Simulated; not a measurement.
# BNH (doublet): one geometry, many settings at distance B1–N2 = 1.234 Å

What do other methods and options give for BNH (doublet) at this geometry, and how long do they take?

Program: an electronic-structure code, Gaussian basis. Level of theory: the settings change from run to run. These are calculated values, not measurements.

24 further runs of the same task are left out: 5 for a known fault of the program, 16 that didn't finish, 3 set aside as unsound or not needed.

## 1. The system

The geometry derives from a PBE0/def2-TZVP stationary point (not a proven minimum). One bond is set to the value named and the two fragments are kept rigid.

3 atoms, charge 0, spin multiplicity 2.

Atoms are counted from 1 here; the program's logs count them from 0.

Bond lengths: B1–N2 1.234 Å, N2–H3 0.993 Å. Angles: B1–N2–H3 180.0°.

## 2. CCSD(T) on ROHF/6-31G

Input file in.yaml:

```yaml
crystal:
  periodic: [false, false, false]
  atoms:
    - {symbol: B, position_ang: [0.000000, 0.000000, 1.153245]}
    - {symbol: N, position_ang: [0.000000, 0.000000, -0.080303]}
    - {symbol: H, position_ang: [0.000000, 0.000000, -1.072942]}
basis:
  gaussian: {orbitals: 6-31G, point_charges: [{charge: 0.50, position_ang: [2.565, 0.285, -0.880]}]}
magnetization: {spin_polarized: false, initial_magnetization: 1}
correlation: {method: ccsd_t, electrons: valence}
```

Command:

```
$ dft run in.yaml --threads 1 --pin off --events-out ev --progress --plain --max-ram 2393MiB
```

The program printed (excerpt; [...] marks lines left out):

```text
Functional definition: HF
  name "HF"
  cite "Fock, Z. Phys. 61, 126 (1930) doi:10.1007/BF01340294"
  parent pbe
[...]
290 factors; integrals over basis functions are off by at most 1.8e-4 eV
[...]
mean field -2166.66329453 eV, -79.6234074568 hartree, gradient 9.9e-7 eV, S^2 0.750000; 5 other end points of the search recorded, 0 dependent functions left out
[...]
determinant -2166.66329453 eV, -79.6234074568 hartree, with singles and doubles -2171.16127871 eV, -79.7887053266 hartree
determinant -2163.95573801 eV, -79.5239065901 hartree, with singles and doubles -2167.80579021 eV, -79.6653933987 hartree
determinant -2163.77057241 eV, -79.5171018795 hartree, with singles and doubles -2167.64262012 eV, -79.6593970083 hartree
2 core orbitals not correlated: weight in the atoms' cores, before any rotation towards them, 1.000 or more for the frozen orbitals, at most 0.000 for the correlated occupied ones
reference -2166.66329453 eV, -79.6234074568 hartree; 5, 4 occupied and 13, 14 virtual orbitals, 290 factors
second order -4.15221933 eV of doubles, -0.02788661 eV of singles
cycle   1  -4.49813914 eV  change   -1.5e-4 eV  update   1.3e-3
[...]
cycle   7  -4.49933866 eV  change   -9.5e-7 eV  update   3.8e-6
perturbative correction -0.15842310 eV, -0.0058219415 hartree
Total energy: -2171.32105629 eV, -79.7945770443 hartree
```

It took 0.39 s on 1 thread of Arm Neoverse V2, shared host.

From the report: correlation -4.6578 eV; T1 0.032; largest double amplitude 0.08.

## 3. HF/6-31G

Input file in.yaml:

```yaml
crystal:
  periodic: [false, false, false]
  atoms:
    - {symbol: B, position_ang: [0.000000, 0.000000, 1.153245]}
    - {symbol: N, position_ang: [0.000000, 0.000000, -0.080303]}
    - {symbol: H, position_ang: [0.000000, 0.000000, -1.072942]}
basis:
  gaussian: {orbitals: 6-31G}
magnetization: {spin_polarized: false, initial_magnetization: 1}
hamiltonian: {xc: hf}
accuracy: high
output: {orbitals: {seedname: orbitals}}
```

The command is unchanged.

The program printed:

```text
Functional definition: HF
  name "HF"
  cite "Fock, Z. Phys. 61, 126 (1930) doi:10.1007/BF01340294"
  parent pbe
  exchange = exact_x
  correlation = 0
466 factors; integrals over basis functions are off by at most 2.5e-9 eV
mean field evaluation 1: about -2163.1467 eV, gradient 3.3e1 eV
mean field evaluation 2: about -2163.1500 eV, gradient 3.3e1 eV
mean field evaluation 4: about -2166.4553 eV, gradient 2.3e0 eV
mean field evaluation 8: about -2166.4929 eV, gradient 5.8e-5 eV
mean field evaluation 16: about -2163.4831 eV, gradient 1.7e1 eV
mean field -2166.49285526 eV, -79.6171439291 hartree, gradient 8.2e-9 eV, S^2 0.750000; 0 other end points of the search recorded, 0 dependent functions left out
reference -2166.49285526 eV, -79.6171439291 hartree; 7, 6 occupied and 13, 14 virtual orbitals, 466 factors
Total energy: -2166.49285526 eV, -79.6171439291 hartree
```

Run time: 0.12 s. Hardware: 1 thread of Arm Neoverse V2, shared host.

## 4. CCSDT on UHF/STO-3G

Input file in.yaml:

```yaml
crystal:
  periodic: [false, false, false]
  atoms:
    - {symbol: B, position_ang: [0.000000, 0.000000, 1.153245]}
    - {symbol: N, position_ang: [0.000000, 0.000000, -0.080303]}
    - {symbol: H, position_ang: [0.000000, 0.000000, -1.072942]}
basis:
  gaussian: {orbitals: STO-3G}
magnetization: {spin_polarized: true, initial_magnetization: 1}
correlation: {method: ccsdt, electrons: all}
output: {forces: true}
```

Same command.

The program printed (excerpt; [...] marks lines left out):

```text
Functional definition: HF
  name "HF"
  cite "Fock, Z. Phys. 61, 126 (1930) doi:10.1007/BF01340294"
  parent pbe
[...]
167 factors; integrals over basis functions are off by at most 2.1e-8 eV
[...]
mean field -2138.81608219 eV, -78.6000412790 hartree, gradient 1.7e-6 eV, S^2 0.934200; 3 other end points of the search recorded, 0 dependent functions left out
determinant -2138.81608219 eV, -78.6000412790 hartree, with singles and doubles -2142.07691440 eV, -78.7198746521 hartree
determinant -2135.69555012 eV, -78.4853638404 hartree, with singles and doubles -2138.04307098 eV, -78.5716336409 hartree
reference -2138.81608219 eV, -78.6000412790 hartree; 7, 6 occupied and 4, 5 virtual orbitals, 167 factors
second order -2.65384408 eV of doubles, -0.00000000 eV of singles
cycle   1  -2.82075878 eV  change   -1.7e-1 eV  update   9.3e-2
[...]
cycle  17  -3.43059763 eV  change   -2.2e-7 eV  update   8.7e-8
[...]
Total energy: -2142.24667983 eV, -78.7261134166 hartree
Atom 0 at     0.000000     0.000000     1.153245 Å, force     0.000000    -0.000000     0.573883 eV/Å
Atom 1 at     0.000000     0.000000    -0.080303 Å, force     0.000000    -0.000000     2.017744 eV/Å
Atom 2 at     0.000000     0.000000    -1.072942 Å, force    -0.000000     0.000000    -2.591627 eV/Å
Dipole moment:     0.000000    -0.000000    -0.142464 e Å
```

Run time: 0.93 s. Hardware: 1 thread of Arm Neoverse V2, shared host.

From the report: ⟨S²⟩ of the determinant 0.934 (pure doublet: 0.75); correlation -3.4306 eV; T1 0.035; largest double amplitude 0.13.

## 5. BCCD/6-31G

Input file in.yaml:

```yaml
crystal:
  periodic: [false, false, false]
  atoms:
    - {symbol: B, position_ang: [0.000000, 0.000000, 1.153245]}
    - {symbol: N, position_ang: [0.000000, 0.000000, -0.080303]}
    - {symbol: H, position_ang: [0.000000, 0.000000, -1.072942]}
basis:
  gaussian: {orbitals: 6-31G}
magnetization: {spin_polarized: false, initial_magnetization: 1}
hamiltonian: {xc: {name: PBE0}, pseudopotentials: {relativity: none}}
correlation: {method: bccd, electrons: all}
```

Same command.

The program printed (excerpt; [...] marks lines left out):

```text
Functional definition: PBE0
  name "PBE0"
  cite "Adamo & Barone, J. Chem. Phys. 110, 6158 (1999) doi:10.1063/1.478522"
  cite "Perdew, Burke & Ernzerhof, Phys. Rev. Lett. 77, 3865 (1996) doi:10.1103/PhysRevLett.77.3865"
  parent pbe
[...]
290 factors; integrals over basis functions are off by at most 1.8e-4 eV
[...]
mean field -2176.66029215 eV, -79.9907903432 hartree, gradient 6.3e-7 eV, S^2 0.750000; 2 other end points of the search recorded, 0 dependent functions left out
[...]
reference -2166.34497397 eV, -79.6117093920 hartree; 7, 6 occupied and 13, 14 virtual orbitals, 290 factors
second order -4.51155012 eV of doubles, -0.16082466 eV of singles
cycle   1  -4.44659664 eV  change    2.2e-1 eV  update   9.5e-2
[...]
cycle  12  -4.75468533 eV  change   -1.7e-6 eV  update   4.3e-6
Total energy: -2171.09965930 eV, -79.7864408552 hartree
```

It took 0.9 s on 1 thread of Arm Neoverse V2, shared host.

From the report: correlation -4.7547 eV; largest double amplitude 0.08.

## 6. MRCISD+Q(3,9)/6-31G

Edit in.yaml of step 5 so:

```diff
@@ -9,3 +9,2 @@
 magnetization: {spin_polarized: false, initial_magnetization: 1}
-hamiltonian: {xc: {name: PBE0}, pseudopotentials: {relativity: none}}
-correlation: {method: bccd, electrons: all}
+correlation: {method: fic_mrcisd_q, electrons: outside_noble_gas, active_space: {window: {electrons: 3, orbitals: 9}}}
```

The command is unchanged.

The program printed (excerpt; [...] marks lines left out):

```text
Functional definition: HF
  name "HF"
  cite "Fock, Z. Phys. 61, 126 (1930) doi:10.1007/BF01340294"
  parent pbe
[...]
290 factors; integrals over basis functions are off by at most 1.8e-4 eV
[...]
mean field -2166.49280278 eV, -79.6171420007 hartree, gradient 1.4e-6 eV, S^2 0.750000; 4 other end points of the search recorded, 0 dependent functions left out
reference -2166.49280278 eV, -79.6171420007 hartree; 7, 6 occupied and 13, 14 virtual orbitals, 290 factors
state -2167.32303033 eV, -79.6476523003 hartree
contracted CI cycle   1: correlation 0.00000000 eV, 0.0000000000 hartree, residual 1.61e1 eV
contracted CI cycle   2: correlation -3.32022155 eV, -0.1220158914 hartree, residual 3.55e0 eV
contracted CI cycle   3: correlation -3.57361741 eV, -0.1313280175 hartree, residual 1.15e0 eV
contracted CI cycle   4: correlation -3.59927639 eV, -0.1322709676 hartree, residual 3.42e-1 eV
contracted CI cycle   5: correlation -3.60139203 eV, -0.1323487161 hartree, residual 8.95e-2 eV
contracted CI cycle   6: correlation -3.60154046 eV, -0.1323541709 hartree, residual 2.55e-2 eV
contracted CI cycle   7: correlation -3.60155336 eV, -0.1323546449 hartree, residual 7.70e-3 eV
contracted CI cycle   8: correlation -3.60155446 eV, -0.1323546852 hartree, residual 2.30e-3 eV
contracted CI cycle   9: correlation -3.60155455 eV, -0.1323546886 hartree, residual 7.21e-4 eV
state -2167.32303033 eV, -79.6476523003 hartree; corrected -2171.18531954 eV, -79.7895888108 hartree
Total energy: -2171.18531954 eV, -79.7895888108 hartree
```

Wall time 4.2 s (1 thread of Arm Neoverse V2, shared host); peak memory 0.3 GiB.

From the report: 160 determinants; active occupations 1.94, 1.00, 0.06, 0.00, 0.00, 0.00, 0.00, 0.00, 0.00.

## 7. CCSD(T) on ROHF/cc-pVDZ

Input file in.yaml:

```yaml
crystal:
  periodic: [false, false, false]
  atoms:
    - {symbol: B, position_ang: [0.000000, 0.000000, 1.153245]}
    - {symbol: N, position_ang: [0.000000, 0.000000, -0.080303]}
    - {symbol: H, position_ang: [0.000000, 0.000000, -1.072942]}
basis:
  gaussian: {orbitals: cc-pVDZ}
magnetization: {spin_polarized: false, initial_magnetization: 1}
correlation: {method: ccsd_t, electrons: valence}
```

The command is unchanged.

The program printed (excerpt; [...] marks lines left out):

```text
Functional definition: HF
  name "HF"
  cite "Fock, Z. Phys. 61, 126 (1930) doi:10.1007/BF01340294"
  parent pbe
[...]
313 factors; integrals over basis functions are off by at most 1.2e-3 eV
[...]
mean field -2167.42826301 eV, -79.6515195299 hartree, gradient 1.9e-6 eV, S^2 0.750000; 4 other end points of the search recorded, 0 dependent functions left out
[...]
determinant -2167.42826301 eV, -79.6515195299 hartree, with singles and doubles -2173.89564165 eV, -79.8891913111 hartree
determinant -2165.21314028 eV, -79.5701152711 hartree, with singles and doubles -2171.17732084 eV, -79.7892948639 hartree
2 core orbitals not correlated: weight in the atoms' cores, before any rotation towards them, 1.000 or more for the frozen orbitals, at most 0.000 for the correlated occupied ones
reference -2167.42826301 eV, -79.6515195299 hartree; 5, 4 occupied and 26, 27 virtual orbitals, 313 factors
second order -6.09107330 eV of doubles, -0.02928780 eV of singles
cycle   1  -6.46769468 eV  change   -3.2e-4 eV  update   1.1e-3
[...]
cycle   8  -6.46832878 eV  change    6.0e-6 eV  update   1.8e-6
perturbative correction -0.25014999 eV, -0.0091928426 hartree
Total energy: -2174.14674177 eV, -79.8984190706 hartree
```

It took 0.69 s on 1 thread of Arm Neoverse V2, shared host.

From the report: correlation -6.7185 eV; T1 0.028; largest double amplitude 0.07.

## 8. BCCD(T) on UHF/6-31G

Input file in.yaml:

```yaml
crystal:
  periodic: [false, false, false]
  atoms:
    - {symbol: B, position_ang: [0.000000, 0.000000, 1.153245]}
    - {symbol: N, position_ang: [0.000000, 0.000000, -0.080303]}
    - {symbol: H, position_ang: [0.000000, 0.000000, -1.072942]}
basis:
  gaussian: {orbitals: 6-31G}
magnetization: {spin_polarized: true, initial_magnetization: 1}
correlation: {method: bccd_t, electrons: outside_noble_gas}
scf: {omitted_lower_state_checks: [cluster_reference]}
output: {forces: true}
```

Launched as before.

The program printed (excerpt; [...] marks lines left out):

```text
Functional definition: HF
  name "HF"
  cite "Fock, Z. Phys. 61, 126 (1930) doi:10.1007/BF01340294"
  parent pbe
[...]
290 factors; integrals over basis functions are off by at most 1.8e-4 eV
[...]
mean field -2166.66375140 eV, -79.6234242464 hartree, gradient 9.1e-6 eV, S^2 0.871259; 5 other end points of the search recorded, 0 dependent functions left out
2 core orbitals not correlated: weight in the atoms' cores, before any rotation towards them, 1.000 or more for the frozen orbitals, at most 0.000 for the correlated occupied ones
reference -2166.66375140 eV, -79.6234242464 hartree; 5, 4 occupied and 13, 14 virtual orbitals, 290 factors
second order -4.03901072 eV of doubles, -0.00000000 eV of singles
cycle   1  -4.07092750 eV  change   -3.2e-2 eV  update   7.9e-2
[...]
cycle  13  -4.37574052 eV  change   -3.1e-6 eV  update   1.2e-6
perturbative correction -0.18757168 eV, -0.0068931319 hartree
[...]
Total energy: -2171.22706359 eV, -79.7911228766 hartree
Atom 0 at     0.000000     0.000000     1.153245 Å, force     0.000000     0.000000     2.524537 eV/Å
Atom 1 at     0.000000     0.000000    -0.080303 Å, force     0.000000     0.000000    -2.117020 eV/Å
Atom 2 at     0.000000     0.000000    -1.072942 Å, force     0.000000    -0.000000    -0.407518 eV/Å
Dipole moment:    -0.000000    -0.000000    -0.161947 e Å
Checks for a lower state left out: cluster_reference
```

Wall time 0.66 s (1 thread of Arm Neoverse V2, shared host).

From the report: ⟨S²⟩ of the determinant 0.871 (pure doublet: 0.75); correlation -4.5633 eV; largest double amplitude 0.08.

## 9. NEVPT4(SD)(1,9)/6-31G

Input file in.yaml:

```yaml
crystal:
  periodic: [false, false, false]
  atoms:
    - {symbol: B, position_ang: [0.000000, 0.000000, 1.153245]}
    - {symbol: N, position_ang: [0.000000, 0.000000, -0.080303]}
    - {symbol: H, position_ang: [0.000000, 0.000000, -1.072942]}
basis:
  gaussian: {orbitals: 6-31G}
magnetization: {spin_polarized: false, initial_magnetization: 1}
correlation: {method: fic_nevpt4_sd, electrons: outside_noble_gas, active_space: {window: {electrons: 1, orbitals: 9}}}
```

Launched as before.

The program printed (excerpt; [...] marks lines left out):

```text
Functional definition: HF
  name "HF"
  cite "Fock, Z. Phys. 61, 126 (1930) doi:10.1007/BF01340294"
  parent pbe
[...]
290 factors; integrals over basis functions are off by at most 1.8e-4 eV
[...]
mean field -2166.49280278 eV, -79.6171420007 hartree, gradient 1.4e-6 eV, S^2 0.750000; 4 other end points of the search recorded, 0 dependent functions left out
reference -2166.49280278 eV, -79.6171420007 hartree; 7, 6 occupied and 13, 14 virtual orbitals, 290 factors
state -2166.49280278 eV, -79.6171420007 hartree
state -2166.49280278 eV, -79.6171420007 hartree; corrected -2170.96488119 eV, -79.7814878507 hartree
state -2164.07299400 eV, -79.5282156681 hartree
state -2164.07299400 eV, -79.5282156681 hartree; corrected -2167.71135194 eV, -79.6619228562 hartree
state -2166.49280278 eV, -79.6171420007 hartree; corrected -2170.96488119 eV, -79.7814878507 hartree
WARN: 8 active orbitals are nearly empty or full. The corrections depend on them more than the energy does, and are more stable in an active space without them
Total energy: -2170.96488119 eV, -79.7814878507 hartree
```

It took 2.4 s on 1 thread of Arm Neoverse V2, shared host; peak memory 0.34 GiB.

From the report: 5 determinants; active occupations 1.00, 0.00, 0.00, 0.00, 0.00, 0.00, 0.00, 0.00, 0.00. The report marks this result as in doubt.

## 10. CCSD on UHF/6-31G

Input file in.yaml:

```yaml
crystal:
  periodic: [false, false, false]
  atoms:
    - {symbol: B, position_ang: [0.000000, 0.000000, 1.153245]}
    - {symbol: N, position_ang: [0.000000, 0.000000, -0.080303]}
    - {symbol: H, position_ang: [0.000000, 0.000000, -1.072942]}
basis:
  gaussian: {orbitals: 6-31G}
magnetization: {spin_polarized: true, initial_magnetization: 1}
correlation: {method: ccsd, electrons: all}
accuracy: high
```

Launched as before.

The program printed (excerpt; [...] marks lines left out):

```text
Functional definition: HF
  name "HF"
  cite "Fock, Z. Phys. 61, 126 (1930) doi:10.1007/BF01340294"
  parent pbe
[...]
466 factors; integrals over basis functions are off by at most 2.5e-9 eV
[...]
mean field -2166.66380246 eV, -79.6234261229 hartree, gradient 2.6e-8 eV, S^2 0.871257; 5 other end points of the search recorded, 0 dependent functions left out
determinant -2166.66380246 eV, -79.6234261229 hartree, with singles and doubles -2171.12730019 eV, -79.7874566391 hartree
determinant -2164.12214083 eV, -79.5300217809 hartree, with singles and doubles -2167.98296096 eV, -79.6719043035 hartree
reference -2166.66380246 eV, -79.6234261229 hartree; 7, 6 occupied and 13, 14 virtual orbitals, 466 factors
second order -4.10287917 eV of doubles, -0.00000000 eV of singles
cycle   1  -4.46335387 eV  change    1.4e-4 eV  update   1.7e-3
[...]
cycle  19  -4.46511130 eV  change  -4.9e-13 eV  update  4.6e-10
Total energy: -2171.12891376 eV, -79.7875159367 hartree
```

It took 0.63 s on 1 thread of Arm Neoverse V2, shared host.

From the report: ⟨S²⟩ of the determinant 0.871 (pure doublet: 0.75); correlation -4.4651 eV; T1 0.028; largest double amplitude 0.08.

## 11. All runs side by side

Where basis and cores are those of an earlier FCI/6-31G run (-2171.2607 eV), and the state is the same kind, the miss against it is given. † marks a result that the program doubts.

| level | correlated | functions | energy (eV) | from FCI (meV) | time |
| --- | --- | --- | --- | --- | --- |
| CCSD(T) on ROHF/6-31G (beside a point charge) | valence | 20 | -2171.3211 |  | 0.39 s |
| HF/6-31G |  | 20 | -2166.4929 | 4767.8 | 0.12 s |
| CCSDT on UHF/STO-3G | all | 11 | -2142.2467 |  | 0.93 s |
| BCCD/6-31G (on PBE0 orbitals) | all | 20 | -2171.0997 |  | 0.9 s |
| MRCISD+Q(3,9)/6-31G | outside noble gas | 20 | -2171.1853 | 75.4 | 4.2 s |
| CCSD(T) on ROHF/cc-pVDZ | valence | 33 | -2174.1467 |  | 0.69 s |
| BCCD(T) on UHF/6-31G | outside noble gas | 20 | -2171.2271 | 33.6 | 0.66 s |
| NEVPT4(SD)(1,9)/6-31G † | outside noble gas | 20 | -2170.9649 | 295.8 | 2.4 s |
| CCSD on UHF/6-31G | all | 20 | -2171.1289 |  | 0.63 s |

## 12. Results

| quantity | value |
| --- | --- |
| runs | 9 |
| quickest | HF/6-31G, 0.12 s |
| slowest | MRCISD+Q(3,9)/6-31G, 4.2 s |

In words: Total energies in different bases, with other cores or another treatment of relativity can't be set against each other. MRCISD+Q(3,9)/6-31G took 35 times as long as HF/6-31G; the jobs differ in more than the method. Among the correlated runs with a miss given, it spans +34 to +296 meV. Hartree-Fock, CASSCF and CASCI lack dynamic correlation by design.
